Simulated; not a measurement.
YPt3 (Cu3Au type, Pm-3m), PBE (plane waves, PAW), all energies at zero smearing, with the estimated change up to a 700 eV cutoff added, with one set of potentials and settings (totals compare only within such a set). Cell of 4 atoms (1 Y, 3 Pt): -41421.673 eV.

| element | reference phase | E (eV/atom) |
|---|---|---|
| Y | P6_3/mmc, 2 atoms in the cell | -3848.6668 |
| Pt | Fm-3m, 1 atoms in the cell | -12523.0127 |

Formation energy per atom, worked out: (-41421.673 − 1×(-3848.6668) − 3×(-12523.0127))/4 = -0.992 eV/atom (-96 kJ per mol of atoms), at 0 K, without zero-point energy or fitted corrections.

Measured, for comparison: ΔH_f (eV/atom) -0.90 [room temperature; 298 K; as given in Amanda Wang, Ryan Kingsbury, Matthew McDermott et al., Scientific Reports (2021), doi:10.1038/s41598-021-94550-5] against -0.99. The calculation is for a static lattice.

The first step of the workflow began from a Materials Project structure, measured or hypothetical; the Crystallography Open Database files this formula in space group No. 221, but the cells were not matched. Whether it is the stable phase at ambient conditions was not checked. Symmetry was held in the PBE relaxation; whether a distortion lowers the energy is not shown. The run is not spin-polarised. The references are the lowest solids computed at this level, not always the standard phases. Spin–orbit coupling is left out wherever it is not named.

Potentials: the later of the program's two PAW sets.
